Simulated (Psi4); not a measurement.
# C3H6S (propylene sulfide) at TPSSh/6-31G(d) (spherical functions)

What is the vertical ionisation energy of C3H6S (propylene sulfide) at TPSSh/6-31G* (spherical functions)? 

Program for the calculation: Psi4 1.11.

3 further runs of the same task are left out: 3 set aside as unsound or not needed.

**Experimental background.**

NIST CCCBDB quotes, for the gas: dipole moment 1.95 D.

The results are compared with them further down.

## 1. The structure to begin with

The species is C3H6S (10 atoms), meant as a singlet with charge 0. SMILES: `CC1CS1`. The coordinates come from a PBE0-D4/def2-TZVP relaxation.

Bond lengths: C1–C2 1.500 Å, C2–C3 1.478 Å, C2–S4 1.812 Å, C3–S4 1.804 Å, C1–H5 1.092 Å, C1–H6 1.092 Å, C1–H7 1.095 Å, C2–H8 1.087 Å, C3–H9 1.085 Å, C3–H10 1.084 Å. Some angles: C1–C2–C3 120.3°, C1–C2–S4 118.6°, C3–C2–S4 65.6°, C2–C3–S4 66.2°, C2–S4–C3 48.2°, C1–C2–H8 115.2°, C3–C2–H8 115.5°, S4–C2–H8 112.5°, C2–C1–H5 111.2°, C2–C1–H6 110.6°.

## 2. Energy and gradient at TPSSh/6-31G(d) (spherical functions)

input.in reads:

```
memory 2200 MB

molecule system {
  0 1
  C     -1.45860401     1.84337114     0.29704605
  C      0.16007870    -0.07636383    -1.01616243
  C      1.71556896    -1.85998184     0.46657338
  S     -0.91749983    -3.32448179    -1.12920585
  H     -3.03435214     2.43168068    -0.89695851
  H     -2.23182324     1.06633466     2.04449469
  H     -0.34292860     3.52401797     0.75757231
  H      0.97902931     0.54221912    -2.79462148
  H      1.56042245    -1.77452842     2.50976416
  H      3.57010839    -2.37228659    -0.23852123
  units bohr
  symmetry c1
  no_reorient
  no_com
}

set {
  basis                6-31G*
  puream               true
  e_convergence        1e-09
  d_convergence        1e-08
  scf_type             pk
  dft_radial_points    99
  dft_spherical_points 590
}

e_tot, wfn = gradient("tpssh", return_wfn=True)
```

Run with:

```sh
$ psi4 -i input.in -o input.out -n 1
```

input.out (excerpt; [...] marks lines left out):

```text
[...]
  Running in c1 symmetry.
[...]
  Nuclear repulsion =  161.000948948537257
[...]
  Multiplicity = 1
[...]
  Nalpha       = 20
  Nbeta        = 20
[...]
    Number of basis functions: 72
[...]
   @RKS iter   1:  -515.83576206862244   -3.48555e-02   9.87274e-03 ADIIS/DIIS
[...]
   @RKS iter  12:  -516.11386624636032   -5.68434e-13   1.73406e-09 DIIS
[...]
    Orbital Energies [Eh]
    ---------------------
    Doubly Occupied:
       1A    -88.694062     2A    -10.163538     3A    -10.155220
       4A    -10.120906     5A     -7.843562     6A     -5.795383
       7A     -5.791704     8A     -5.783278     9A     -0.850565
      10A     -0.707197    11A     -0.598185    12A     -0.563748
      13A     -0.473263    14A     -0.428267    15A     -0.405752
      16A     -0.379629    17A     -0.355848    18A     -0.299090
      19A     -0.286647    20A     -0.208871
[...]
  @RKS Final Energy:  -516.11386624636032
   => Energetics <=
    Nuclear Repulsion Energy =            161.0009489485372569
    One-Electron Energy =               -1027.0746404088054078
    Two-Electron Energy =                 389.9864405482556435
    DFT Exchange-Correlation Energy =     -40.0266153343478166
    Empirical Dispersion Energy =           0.0000000000000000
    VV10 Nonlocal Energy =                  0.0000000000000000
    Total Energy =                       -516.1138662463603168
[...]
 Multipole Moments:
 ------------------------------------------------------------------------------------
     Multipole            Electronic (a.u.)      Nuclear  (a.u.)        Total (a.u.)
 ------------------------------------------------------------------------------------
 L = 1.  Multiply by 2.5417464519 to convert [e a0] to [Debye]
 Dipole X            :         12.1317361          -11.6772792            0.4544568
 Dipole Y            :         51.0536984          -50.3321184            0.7215800
 Dipole Z            :         18.4389706          -18.2008217            0.2381489
 Magnitude           :                                                    0.8853946
[...]
  -Total Gradient:
     Atom            X                  Y                   Z
    ------   -----------------  -----------------  -----------------
       1        0.003353518085    -0.004148763543    -0.002596693704
       2       -0.003366171941    -0.005187730748     0.005178567065
       3       -0.006668134775    -0.000155155746    -0.004941910632
       4        0.008903933562     0.012021778413     0.004030089013
       5        0.001785529044    -0.000688456244     0.001222958387
       6        0.000902833383     0.000486544170    -0.001854807875
       7       -0.001236582242    -0.001872231596    -0.000512709725
       8       -0.000756553364    -0.001121248048     0.001569944772
       9       -0.000632626198     0.000260523826    -0.002252204412
      10       -0.002284613586     0.000404464037     0.000158249417
[...]
```

It took 36 s on 1 thread of Intel Xeon 6975P-C (Granite Rapids), shared host; peak memory 1.6 GiB.

## 3. The doublet cation: a single-point energy at UTPSSh/6-31G(d) (spherical functions)

c3h6s.xyz reads:

```xyz
10
C3H6S
C     -0.771860     0.975470     0.157190
C      0.084710    -0.040410    -0.537730
C      0.907840    -0.984260     0.246900
S     -0.485520    -1.759240    -0.597550
H     -1.605710     1.286790    -0.474650
H     -1.181030     0.564280     1.081900
H     -0.181470     1.864830     0.400890
H      0.518080     0.286930    -1.478850
H      0.825740    -0.939040     1.328110
H      1.889220    -1.255360    -0.126220
```

run_ase.py reads:

```python
import numpy as np
from ase.calculators.psi4 import Psi4
from ase.io import read

mol = read('c3h6s.xyz')
calc = Psi4(atoms=mol, method='tpssh', basis='6-31G*', memory='2200MB', num_threads=1, charge=1, multiplicity=2, label='psi4-calc', reference='uks')
calc.psi4.set_options({'puream': True, 'e_convergence': 1e-09, 'd_convergence': 1e-08, 'scf_type': 'pk', 'dft_radial_points': 99, 'dft_spherical_points': 590, 'maxiter': 100})
mol.calc = calc

print(f'energy: {mol.get_potential_energy():.6f} eV')
```

Run with:

```sh
$ python run_ase.py
```

psi4-calc.dat (excerpt; [...] marks lines left out):

```text
[...]
  Running in c1 symmetry.
[...]
  Nuclear repulsion =  161.000948939061118
[...]
  Multiplicity = 2
[...]
  Nalpha       = 20
  Nbeta        = 19
[...]
    Number of basis functions: 72
[...]
   @UKS iter   1:  -515.52109782721516    2.79809e-01   9.83561e-03 ADIIS/DIIS
[...]
   @UKS iter  15:  -515.79502434472056   -3.18323e-12   4.82528e-09 DIIS
[...]
   @S^2 Observed:                7.547053986E-01
[...]
    Orbital Energies [Eh]
    ---------------------
    Alpha Occupied:
       1A    -89.032371     2A    -10.400568     3A    -10.392867
       4A    -10.314906     5A     -8.178250     6A     -6.133099
       7A     -6.125058     8A     -6.120737     9A     -1.121041
      10A     -0.926329    11A     -0.865152    12A     -0.795703
      13A     -0.714030    14A     -0.667481    15A     -0.612497
      16A     -0.596685    17A     -0.574862    18A     -0.550008
      19A     -0.538232    20A     -0.526563
    Alpha Virtual:
      21A     -0.245132    22A     -0.196316    23A     -0.101593
      24A     -0.079784    25A     -0.054491    26A     -0.030700
[...]
  @UKS Final Energy:  -515.79502434472056
   => Energetics <=
    Nuclear Repulsion Energy =            161.0009489390611179
    One-Electron Energy =               -1016.7252889086396408
    Two-Electron Energy =                 379.6769767426778799
    DFT Exchange-Correlation Energy =     -39.7476611178199093
    Empirical Dispersion Energy =           0.0000000000000000
    VV10 Nonlocal Energy =                  0.0000000000000000
    Total Energy =                       -515.7950243447205594
[...]
 Multipole Moments:
 ------------------------------------------------------------------------------------
     Multipole            Electronic (a.u.)      Nuclear  (a.u.)        Total (a.u.)
 ------------------------------------------------------------------------------------
 L = 1.  Multiply by 2.5417464519 to convert [e a0] to [Debye]
 Dipole X            :         -0.7575004            1.1980457            0.4405453
 Dipole Y            :         -5.7803355            5.8491614            0.0688259
 Dipole Z            :         -2.1446152            2.1944892            0.0498740
 Magnitude           :                                                    0.4486698
[...]
```

The script printed:

```text
energy: -14035.497517 eV
```

Run time: 56 s. Hardware: 1 thread of Intel Xeon 6975P-C (Granite Rapids), shared host; peak memory 1.6 GiB.

## 4. What came out

Level: TPSSh/6-31G* (spherical functions).

```
                                          quantity          value
                       singlet C3H6S: total energy  -516.11387 Eh
                      singlet C3H6S: dipole moment         2.25 D
                        singlet C3H6S: HOMO energy       -5.68 eV
                        singlet C3H6S: LUMO energy        0.18 eV
                      singlet C3H6S: HOMO–LUMO gap        5.87 eV
           singlet C3H6S: largest force on an atom     0.797 eV/Å
                      doublet cation: total energy  -515.79502 Eh
doublet cation: HOMO energy (highest over α and β)      -14.27 eV
 doublet cation: LUMO energy (lowest over α and β)      -11.55 eV
                              doublet cation: ⟨S²⟩          0.755
vertical ionisation energy (to the doublet cation)       8.676 eV
```

In words: The vertical ionisation energy comes to 8.68 eV (200 kcal/mol). The largest force (singlet C3H6S) is 0.80 eV/Å: the shape isn't a stationary point for this species at this level. −ε(HOMO) before ionisation, 5.68 eV, is 2.99 eV below this ionisation energy. At TPSSh/6-31G*: The measured dipole moment is 1.95 D (NIST CCCBDB); the computed value is 0.30 D (15 %) too high.
